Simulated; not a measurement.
### Question
MgS (rock salt, Fm-3m) is relaxed with plane-wave PAW HSE06. What lattice parameters of the conventional cell result?

### Answer
a = 5.194 Å.

### Question
Is it a metal or does it have a gap at this level?

### Answer
A gap of 3.82 eV, indirect.

Measured, for comparison: a (Å) 5.188 [static lattice; 0 K; as given in Tamar Goldzak, Xiao Wang, Hong-Zhou Ye et al., The Journal of Chemical Physics (2022), arXiv:2208.04865] against 5.194. The calculation is for a static lattice.

The HSE06 relaxation kept the symmetry of its start. The hybrid was solved on a coarse mesh, the path and, where they were found, the r²SCAN edge points; its band edges are the extreme levels among these.

Potentials: the later of the program's two PAW sets.
